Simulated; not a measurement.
# CHN2 (quartet): PBE, r2SCAN, PBE0, B3LYP, r2SCANh over vertical spin and charge gaps and displaced geometries, cc-pVDZ, part 2 of 3

Gaussian basis; cc-pVDZ, all electrons in the functionals. Earlier steps stand in the parts before.

### 17 PBE0, charge 0, doublet

Input file in.yaml:

```yaml
crystal:
  periodic: [false, false, false]
  atoms:
    - {symbol: C, position_ang: [0.000000, -0.252071, 1.248272]}
    - {symbol: N, position_ang: [0.000000, 0.334003, 0.064722]}
    - {symbol: N, position_ang: [0.000000, -0.216110, -1.136065]}
    - {symbol: H, position_ang: [0.000000, 1.365429, 0.013259]}
basis:
  gaussian: {orbitals: cc-pVDZ}
magnetization: {spin_polarized: true, initial_magnetization: 1}
hamiltonian: {xc: {name: PBE0}}
output: {orbitals: {seedname: orbitals}}
```

On the command line:

```sh
$ dft run in.yaml --threads 1 --pin off --events-out ev --progress --plain --max-ram 2393MiB
```

The program printed, shortened:

```text
Functional definition: PBE0
  name "PBE0"
  cite "Adamo & Barone, J. Chem. Phys. 110, 6158 (1999) doi:10.1063/1.478522"
  cite "Perdew, Burke & Ernzerhof, Phys. Rev. Lett. 77, 3865 (1996) doi:10.1103/PhysRevLett.77.3865"
  parent pbe
[...]
450 factors; integrals over basis functions are off by at most 1.3e-3 eV
[...]
mean field -4021.71172234 eV, -147.7951797817 hartree, gradient 1.5e-5 eV, S^2 1.724529; 7 other end points of the search recorded, 0 dependent functions left out
reference -4021.71173697 eV, -147.7951803193 hartree; 11, 10 occupied and 36, 37 virtual orbitals, 450 factors
Total energy: -4021.71173697 eV, -147.7951803193 hartree
```

It took 20 s on 1 thread of AMD EPYC, shared host.

From the report: ⟨S²⟩ of the determinant 1.725 (pure doublet: 0.75). The determinant is far from a pure spin state, so its energy mixes those of several spin states (harmless only where they are near-degenerate, as at dissociation).

From charge 0, quartet: +0.175 eV.

### 18 PBE0, charge 0, sextet

Changes to in.yaml since step 17:

```diff
@@ -9,3 +9,3 @@
   gaussian: {orbitals: cc-pVDZ}
-magnetization: {spin_polarized: true, initial_magnetization: 1}
+magnetization: {spin_polarized: true, initial_magnetization: 5}
 hamiltonian: {xc: {name: PBE0}}
```

Launched as before.

The program printed, shortened:

```text
Functional definition: PBE0
  name "PBE0"
  cite "Adamo & Barone, J. Chem. Phys. 110, 6158 (1999) doi:10.1063/1.478522"
  cite "Perdew, Burke & Ernzerhof, Phys. Rev. Lett. 77, 3865 (1996) doi:10.1103/PhysRevLett.77.3865"
  parent pbe
[...]
450 factors; integrals over basis functions are off by at most 1.3e-3 eV
[...]
mean field -4017.78201931 eV, -147.6507658593 hartree, gradient 2.2e-5 eV, S^2 8.758802; 0 other end points of the search recorded, 0 dependent functions left out
reference -4017.78203430 eV, -147.6507664100 hartree; 13, 8 occupied and 34, 39 virtual orbitals, 450 factors
Total energy: -4017.78203430 eV, -147.6507664100 hartree
```

It took 4.1 s on 1 thread of AMD EPYC, shared host.

From the report: ⟨S²⟩ of the determinant 8.759 (pure sextet: 8.75).

From charge 0, quartet: +4.105 eV.

The fields below are evaluated on a grid from the run's orbitals.

Frontier orbitals at PBE0/cc-pVDZ (alpha spin), with the share of their density that lies nearest to each atom:

| orbital | energy (eV) | lies on |
| --- | --- | --- |
| HOMO | -3.96 | C1 38 %; N2 35 %; N3 21 % |
| LUMO | 1.74 | H4 75 %; N2 14 % |

ELF in a plane through or near 4 of the atoms.

Values, 10 rows by 14 columns:
```
0.00 0.00 0.00 0.00 0.00 0.00 0.00 0.00 0.00 0.00 0.00 0.00 0.00 0.00
0.00 0.00 0.00 0.00 0.00 0.00 0.00 0.00 0.00 0.01 0.00 0.00 0.00 0.00
0.00 0.00 0.01 0.16 0.37 0.43 0.10 0.01 0.27 0.40 0.17 0.04 0.00 0.00
0.00 0.00 0.18 0.69 0.86 0.85 0.40 0.07 0.61 0.77 0.48 0.16 0.02 0.00
0.00 0.01 0.38 0.85 0.77 0.13 0.75 0.59 0.58 0.65 0.52 0.35 0.06 0.00
0.00 0.00 0.25 0.71 0.76 0.45 0.52 0.29 0.75 0.64 0.76 0.53 0.10 0.00
0.00 0.00 0.00 0.03 0.01 0.21 0.96 0.98 0.32 0.11 0.33 0.21 0.02 0.00
0.00 0.00 0.00 0.00 0.00 0.33 0.91 0.89 0.24 0.00 0.00 0.00 0.00 0.00
0.00 0.00 0.00 0.00 0.00 0.01 0.09 0.09 0.01 0.00 0.00 0.00 0.00 0.00
0.00 0.00 0.00 0.00 0.00 0.00 0.00 0.00 0.00 0.00 0.00 0.00 0.00 0.00
```
The map spans 7.7 Å across and 7.3 Å up, centred on the molecule. Atoms in the plane (x, y in Å): C1 (1.2, 0.5), N2 (0.0, 0.0), N3 (-1.1, 0.6), H4 (-0.1, -1.1).

log10 of the density (e/Å³) in the same plane.

Ten even steps from ' ' (-4.0) to '@' (1.4):
```
                                                        
                                                        
                  ......      ..............            
          ..::::::----::::::::::--------::::::..        
      ..::----============----==========------::..      
      ..::--====++++++++++======++++++++====----::..    
    ..::--==++****######**++++++********++++==----::..  
    ..--==++****##%%%%####******########****++==--::..  
    ::--==++**##%%@@@@%%##########%%@@####**++==--::..  
    ..--==++****####%%%%%%@@%%%%##%%%%##****++==--::..  
    ..::--==++****######%%@@@@%%########****++==--::..  
      ..::--====++++++**##%%%%##******++++++==----::..  
        ..::------==++**######**++++========----::..    
          ..::::----==++**##****++====------::::..      
              ..::::--==++++++====--::::::......        
                ..::----======----::......              
                  ....::::::::::....                    
                        ......                          
                                                        
                                                        
```
The map spans 7.7 Å across and 7.3 Å up, centred on the molecule. Atoms in the plane (x, y in Å): C1 (1.2, 0.5), N2 (0.0, 0.0), N3 (-1.1, 0.6), H4 (-0.1, -1.1).

On the surface of density 0.002 e/bohr³ the electrostatic potential runs from -1.09 V near N3 to 2.08 V near H4.

The spin density lies nearest to C1 54 %; N3 36 %; N2 7 %.

### 19 PBE0, charge 1, triplet

Changes to in.yaml since step 18:

```diff
@@ -9,3 +9,4 @@
   gaussian: {orbitals: cc-pVDZ}
-magnetization: {spin_polarized: true, initial_magnetization: 5}
+total_charge: 1
+magnetization: {spin_polarized: true, initial_magnetization: 2}
 hamiltonian: {xc: {name: PBE0}}
```

Same command.

The program printed, shortened:

```text
Functional definition: PBE0
  name "PBE0"
  cite "Adamo & Barone, J. Chem. Phys. 110, 6158 (1999) doi:10.1063/1.478522"
  cite "Perdew, Burke & Ernzerhof, Phys. Rev. Lett. 77, 3865 (1996) doi:10.1103/PhysRevLett.77.3865"
  parent pbe
[...]
450 factors; integrals over basis functions are off by at most 1.3e-3 eV
[...]
mean field -4012.46549436 eV, -147.4553871709 hartree, gradient 1.0e-5 eV, S^2 2.034716; 4 other end points of the search recorded, 0 dependent functions left out
reference -4012.46550778 eV, -147.4553876640 hartree; 11, 9 occupied and 36, 38 virtual orbitals, 450 factors
Total energy: -4012.46550778 eV, -147.4553876640 hartree
```

Run time: 7.5 s. Hardware: 1 thread of AMD EPYC, shared host.

From the report: ⟨S²⟩ of the determinant 2.035 (pure triplet: 2.00).

From charge 0, quartet: +9.422 eV.

### 20 PBE0, charge 1, quintet

Changes to in.yaml since step 19:

```diff
@@ -10,3 +10,3 @@
 total_charge: 1
-magnetization: {spin_polarized: true, initial_magnetization: 2}
+magnetization: {spin_polarized: true, initial_magnetization: 4}
 hamiltonian: {xc: {name: PBE0}}
```

Same command.

The program printed, shortened:

```text
Functional definition: PBE0
  name "PBE0"
  cite "Adamo & Barone, J. Chem. Phys. 110, 6158 (1999) doi:10.1063/1.478522"
  cite "Perdew, Burke & Ernzerhof, Phys. Rev. Lett. 77, 3865 (1996) doi:10.1103/PhysRevLett.77.3865"
  parent pbe
[...]
450 factors; integrals over basis functions are off by at most 1.3e-3 eV
[...]
mean field -4010.92401627 eV, -147.3987388961 hartree, gradient 7.2e-5 eV, S^2 6.076915; 0 other end points of the search recorded, 0 dependent functions left out
reference -4010.92403207 eV, -147.3987394764 hartree; 12, 8 occupied and 35, 39 virtual orbitals, 450 factors
Total energy: -4010.92403207 eV, -147.3987394764 hartree
```

Run time: 4 s. Hardware: 1 thread of AMD EPYC, shared host.

From the report: ⟨S²⟩ of the determinant 6.077 (pure quintet: 6.00).

From charge 0, quartet: +10.963 eV.

Orbitals, density, ELF and potential are computed afterwards from the orbital file.

Frontier orbitals at PBE0/cc-pVDZ (alpha spin), with the share of their density that lies nearest to each atom:

| orbital | energy (eV) | lies on |
| --- | --- | --- |
| HOMO | -16.20 | C1 82 %; N3 8 %; H4 7 % |
| LUMO | -9.77 | N2 37 %; C1 37 %; N3 20 % |

ELF in a plane through or near 4 of the atoms.

Ten even steps from ' ' (0.00) to '@' (1.00):
```
                                                        
                                                        
                                                        
                                  ....                  
            ..::--++++--..      --++++==::..            
          ..--==**####**::    ..==####**==--..          
        ..==##%%@@@@%%##==    ::**%%%%%%**++::          
        ::++%%%%@@%%####==....==**########**--..        
        --##%%@@%%==..**##****##**..**--**##++::        
        --**%%%%%%##++####--..##%%--==**%%%%**--..      
        ::++####%%**==++++++--**##**##%%%%%%**==..      
          ::----::....==%%@@%%##--::==**####++--        
                    ::##@@@@@@%%--    ::----::          
                    ::##@@@@@@%%--      ....            
                    ::**%%@@%%**..                      
                      ::**##++::                        
                                                        
                                                        
                                                        
                                                        
```
The map spans 7.7 Å across and 7.3 Å up, centred on the molecule. Atoms in the plane (x, y in Å): C1 (1.2, 0.5), N2 (0.0, 0.0), N3 (-1.1, 0.6), H4 (-0.1, -1.1).

log10 of the density (e/Å³) in the same plane.

Values, 10 rows by 14 columns:
```
-4.0 -4.0 -4.0 -4.0 -4.0 -4.0 -4.0 -4.0 -4.0 -4.0 -4.0 -4.0 -4.0 -4.0
-4.0 -4.0 -4.0 -4.0 -3.6 -3.4 -3.7 -3.6 -3.3 -3.2 -3.4 -3.8 -4.0 -4.0
-4.0 -4.0 -3.0 -2.1 -1.7 -1.5 -1.8 -2.1 -1.8 -1.7 -2.0 -2.4 -3.2 -4.0
-4.0 -3.3 -2.0 -1.0 -0.3  0.0 -0.6 -1.1 -0.6 -0.4 -0.9 -1.6 -2.5 -3.6
-4.0 -3.0 -1.6 -0.4  0.4  0.9  0.3  0.2  0.2  1.4 -0.2 -1.0 -2.1 -3.2
-4.0 -3.3 -2.0 -1.0 -0.4 -0.1  0.4  1.1  0.2  0.0 -0.5 -1.2 -2.2 -3.2
-4.0 -4.0 -3.2 -2.4 -2.0 -1.2 -0.1  0.0 -0.8 -1.5 -1.8 -2.2 -2.9 -3.9
-4.0 -4.0 -4.0 -3.9 -3.2 -2.0 -1.3 -1.2 -1.8 -2.7 -3.0 -3.3 -3.9 -4.0
-4.0 -4.0 -4.0 -4.0 -4.0 -3.4 -2.8 -2.8 -3.3 -4.0 -4.0 -4.0 -4.0 -4.0
-4.0 -4.0 -4.0 -4.0 -4.0 -4.0 -4.0 -4.0 -4.0 -4.0 -4.0 -4.0 -4.0 -4.0
```
The map spans 7.7 Å across and 7.3 Å up, centred on the molecule. Atoms in the plane (x, y in Å): C1 (1.2, 0.5), N2 (0.0, 0.0), N3 (-1.1, 0.6), H4 (-0.1, -1.1).

On the surface of density 0.002 e/bohr³ the electrostatic potential runs from 4.50 V near N3 to 8.56 V near H4.

The spin density lies nearest to C1 54 %; N3 38 %.

### 21 PBE0, displaced geometry v1

Input file in.yaml:

```yaml
crystal:
  periodic: [false, false, false]
  atoms:
    - {symbol: C, position_ang: [-0.014437, -0.260814, 1.271021]}
    - {symbol: N, position_ang: [-0.015270, 0.309118, 0.076318]}
    - {symbol: N, position_ang: [0.032694, -0.181685, -1.167082]}
    - {symbol: H, position_ang: [-0.070083, 1.337039, 0.012045]}
basis:
  gaussian: {orbitals: cc-pVDZ}
magnetization: {spin_polarized: true, initial_magnetization: 3}
hamiltonian: {xc: {name: PBE0}}
output: {orbitals: {seedname: orbitals}}
```

Launched as before.

The program printed, shortened:

```text
Functional definition: PBE0
  name "PBE0"
  cite "Adamo & Barone, J. Chem. Phys. 110, 6158 (1999) doi:10.1063/1.478522"
  cite "Perdew, Burke & Ernzerhof, Phys. Rev. Lett. 77, 3865 (1996) doi:10.1103/PhysRevLett.77.3865"
  parent pbe
[...]
450 factors; integrals over basis functions are off by at most 1.3e-3 eV
[...]
mean field -4021.87022367 eV, -147.8010045984 hartree, gradient 7.5e-5 eV, S^2 3.776222; 0 other end points of the search recorded, 0 dependent functions left out
reference -4021.87023880 eV, -147.8010051545 hartree; 12, 9 occupied and 35, 38 virtual orbitals, 450 factors
Total energy: -4021.87023880 eV, -147.8010051545 hartree
```

Wall time 3.8 s (1 thread of AMD EPYC, shared host).

From the report: ⟨S²⟩ of the determinant 3.776 (pure quartet: 3.75).

From charge 0, quartet: +0.017 eV.

The fields below are evaluated on a grid from the run's orbitals.

Frontier orbitals at PBE0/cc-pVDZ (alpha spin), with the share of their density that lies nearest to each atom:

| orbital | energy (eV) | lies on |
| --- | --- | --- |
| HOMO | -6.51 | C1 82 %; H4 8 %; N3 7 % |
| LUMO | -0.83 | C1 62 %; N2 26 %; N3 8 % |

ELF in a plane through or near 4 of the atoms.

Ten even steps from ' ' (0.00) to '@' (0.99):
```
                                                        
                                                        
                                                        
                                                        
                    ..--++++==::                        
                    ++%%@@@@@@##::                      
                    ++@@@@@@@@%%--      ::--::          
                    --%%@@@@@@%%--  ..==######==..      
          ::====--....++%%%%####==--++%%@@@@@@##==..    
        ::==**####++==++++==--++##**##%%@@@@@@%%++::    
        --**%%@@%%==++%%**::::**%%--++--@@@@@@%%**::    
      ..--**%%@@****--####****####..@@::%%@@@@%%**::    
        ::**%%@@%%******==::::--++####%%@@@@@@##++..    
        ..--**%%%%%%%%**::    ..++%%@@@@@@@@%%**::      
          ::==**######++..      ==%%@@@@@@%%##==..      
            ..::------..        --**####**++::          
                  ....          ..--====--..            
                                                        
                                                        
                                                        
```
The map spans 7.7 Å across and 7.3 Å up, centred on the molecule. Atoms in the plane (x, y in Å): C1 (1.3, -0.4), N2 (0.0, 0.0), N3 (-1.2, -0.6), H4 (-0.1, 1.0).

log10 of the density (e/Å³) in the same plane.

Ten even steps from '0' (-4.0) to '9' (1.5):
```
0000000000000000000000000000
0000000000000000000000000000
0000000000011111000000000000
0000000001222222110000000000
0000000012333333221100000000
0000000123445554433222110000
0000001233456665543333221000
0000123344567776655444432100
0001334555667777666655443210
0012345566677988777766543320
0013456778778888778776544321
0013456789977777779876554321
0013456778876666677766543210
0012345666665545566665443210
0001234555554444555554432210
0000123344443333344443321100
0000012233322222333332211000
0000000011110001111111000000
0000000000000000000000000000
0000000000000000000000000000
```
The map spans 7.7 Å across and 7.3 Å up, centred on the molecule. Atoms in the plane (x, y in Å): C1 (1.3, -0.4), N2 (0.0, 0.0), N3 (-1.2, -0.6), H4 (-0.1, 1.0).

On the surface of density 0.002 e/bohr³ the electrostatic potential runs from -1.51 V near C1 to 2.52 V near H4.

The spin density lies nearest to N3 54 %; C1 36 %.

### 22 PBE0, displaced geometry v2

Input file in.yaml:

```yaml
crystal:
  periodic: [false, false, false]
  atoms:
    - {symbol: C, position_ang: [0.086534, -0.244772, 1.242618]}
    - {symbol: N, position_ang: [-0.078340, 0.349676, 0.070661]}
    - {symbol: N, position_ang: [-0.001720, -0.232861, -1.138306]}
    - {symbol: H, position_ang: [0.081389, 1.293409, 0.029232]}
basis:
  gaussian: {orbitals: cc-pVDZ}
magnetization: {spin_polarized: true, initial_magnetization: 3}
hamiltonian: {xc: {name: PBE0}}
output: {orbitals: {seedname: orbitals}}
```

Same command.

The program printed, shortened:

```text
Functional definition: PBE0
  name "PBE0"
  cite "Adamo & Barone, J. Chem. Phys. 110, 6158 (1999) doi:10.1063/1.478522"
  cite "Perdew, Burke & Ernzerhof, Phys. Rev. Lett. 77, 3865 (1996) doi:10.1103/PhysRevLett.77.3865"
  parent pbe
[...]
450 factors; integrals over basis functions are off by at most 1.2e-3 eV
[...]
mean field -4021.66513214 eV, -147.7934676235 hartree, gradient 7.3e-5 eV, S^2 3.774028; 0 other end points of the search recorded, 0 dependent functions left out
reference -4021.66514637 eV, -147.7934681466 hartree; 12, 9 occupied and 35, 38 virtual orbitals, 450 factors
Total energy: -4021.66514637 eV, -147.7934681466 hartree
```

Run time: 4.5 s. Hardware: 1 thread of AMD EPYC, shared host.

From the report: ⟨S²⟩ of the determinant 3.774 (pure quartet: 3.75).

From charge 0, quartet: +0.222 eV.

Orbitals, density, ELF and potential are computed afterwards from the orbital file.

Frontier orbitals at PBE0/cc-pVDZ (alpha spin), with the share of their density that lies nearest to each atom:

| orbital | energy (eV) | lies on |
| --- | --- | --- |
| HOMO-1 | -8.19 | N3 53 %; C1 26 %; N2 19 % |
| HOMO | -6.48 | C1 83 %; N3 8 % |
| LUMO | -1.03 | C1 63 %; N2 25 %; N3 7 % |

ELF in a plane through or near 4 of the atoms.

Ten even steps from ' ' (0.00) to '@' (0.99):
```
                                                        
                                                        
                                                        
                                                        
                      ..--++==..                        
                    ..**%%@@%%##::                      
                    ..**@@@@@@%%--      ......          
            ....    ..++@@@@@@%%--  ..==**##**==..      
        ..--++++==::..--########==--++%%@@@@%%##==..    
        --++######**==++++==--****++##@@@@@@@@%%**::    
      ..==##%%@@%%++==####==--%%%%--++**@@@@@@%%**::    
      ..==##%%@@##--..**##****##**--**++@@@@@@%%**::    
      ..--**%%%%@@##**##==..::==##++++%%@@@@@@%%++..    
        ..==**##%%%%%%##--    ==%%@@@@@@@@@@%%**--      
          ::==++######++..    --%%@@@@@@@@%%##==..      
            ....::----..      ::**%%%%##**++--..        
                              ..--++++==--::..          
                                                        
                                                        
                                                        
```
The map spans 7.6 Å across and 7.2 Å up, centred on the molecule. Atoms in the plane (x, y in Å): C1 (1.2, -0.5), N2 (0.0, 0.1), N3 (-1.2, -0.6), H4 (0.0, 1.0).

log10 of the density (e/Å³) in the same plane.

Ten even steps from '0' (-4.0) to '9' (1.7):
```
0000000000000000000000000000
0000000000000000000000000000
0000000000000000000000000000
0000000000122222110000000000
0000000001233333221000000000
0000000112344554432222110000
0000011223455665443333221000
0001223344556776554444332100
0012344455567777666555443210
0012345566677887766665543210
0023456678777887788766544321
0023456678877777799766544321
0023456677776666677766543210
0012345566665455666655443210
0002334455554444555554432210
0000123334433333444433322100
0000012222222223333333211000
0000000001100011122211100000
0000000000000000011000000000
0000000000000000000000000000
```
The map spans 7.6 Å across and 7.2 Å up, centred on the molecule. Atoms in the plane (x, y in Å): C1 (1.2, -0.5), N2 (0.0, 0.1), N3 (-1.2, -0.6), H4 (0.0, 1.0).

On the surface of density 0.002 e/bohr³ the electrostatic potential runs from -1.52 V near C1 to 2.67 V near H4.

The spin density lies nearest to N3 56 %; C1 36 %.

### 23 B3LYP, charge 0, quartet

Input file in.yaml:

```yaml
crystal:
  periodic: [false, false, false]
  atoms:
    - {symbol: C, position_ang: [0.000000, -0.252071, 1.248272]}
    - {symbol: N, position_ang: [0.000000, 0.334003, 0.064722]}
    - {symbol: N, position_ang: [0.000000, -0.216110, -1.136065]}
    - {symbol: H, position_ang: [0.000000, 1.365429, 0.013259]}
basis:
  gaussian: {orbitals: cc-pVDZ}
magnetization: {spin_polarized: true, initial_magnetization: 3}
hamiltonian: {xc: {name: B3LYP}}
```

Same command.

The program printed, shortened:

```text
Functional definition: B3LYP
  name "B3LYP"
  cite "Stephens, Devlin, Chabalowski & Frisch, J. Phys. Chem. 98, 11623 (1994) doi:10.1021/j100096a001"
  cite "Becke, Phys. Rev. A 38, 3098 (1988) doi:10.1103/PhysRevA.38.3098"
  cite "Lee, Yang & Parr, Phys. Rev. B 37, 785 (1988) doi:10.1103/PhysRevB.37.785"
  cite "Vosko, Wilk & Nusair, Can. J. Phys. 58, 1200 (1980) doi:10.1139/p80-159"
[...]
450 factors; integrals over basis functions are off by at most 1.3e-3 eV
[...]
mean field -4026.45128657 eV, -147.9693555547 hartree, gradient 7.1e-5 eV, S^2 3.770256; 0 other end points of the search recorded, 0 dependent functions left out
reference -4026.45143713 eV, -147.9693610877 hartree; 12, 9 occupied and 35, 38 virtual orbitals, 450 factors
Total energy: -4026.45143713 eV, -147.9693610877 hartree
```

It took 4.4 s on 1 thread of AMD EPYC, shared host.

From the report: ⟨S²⟩ of the determinant 3.770 (pure quartet: 3.75).

### 24 B3LYP, charge 0, doublet

Changes to in.yaml since step 23:

```diff
@@ -9,3 +9,3 @@
   gaussian: {orbitals: cc-pVDZ}
-magnetization: {spin_polarized: true, initial_magnetization: 3}
+magnetization: {spin_polarized: true, initial_magnetization: 1}
 hamiltonian: {xc: {name: B3LYP}}
```

Launched as before.

The program printed, shortened:

```text
Functional definition: B3LYP
  name "B3LYP"
  cite "Stephens, Devlin, Chabalowski & Frisch, J. Phys. Chem. 98, 11623 (1994) doi:10.1021/j100096a001"
  cite "Becke, Phys. Rev. A 38, 3098 (1988) doi:10.1103/PhysRevA.38.3098"
  cite "Lee, Yang & Parr, Phys. Rev. B 37, 785 (1988) doi:10.1103/PhysRevB.37.785"
  cite "Vosko, Wilk & Nusair, Can. J. Phys. 58, 1200 (1980) doi:10.1139/p80-159"
[...]
450 factors; integrals over basis functions are off by at most 1.3e-3 eV
[...]
mean field -4026.31460050 eV, -147.9643324343 hartree, gradient 7.3e-6 eV, S^2 1.698720; 9 other end points of the search recorded, 0 dependent functions left out
reference -4026.31475006 eV, -147.9643379306 hartree; 11, 10 occupied and 36, 37 virtual orbitals, 450 factors
Total energy: -4026.31475006 eV, -147.9643379306 hartree
```

Run time: 19 s. Hardware: 1 thread of AMD EPYC, shared host.

From the report: ⟨S²⟩ of the determinant 1.699 (pure doublet: 0.75). The determinant is far from a pure spin state, so its energy mixes those of several spin states (harmless only where they are near-degenerate, as at dissociation).

From charge 0, quartet: +0.137 eV.

[end of part 2 of 3]
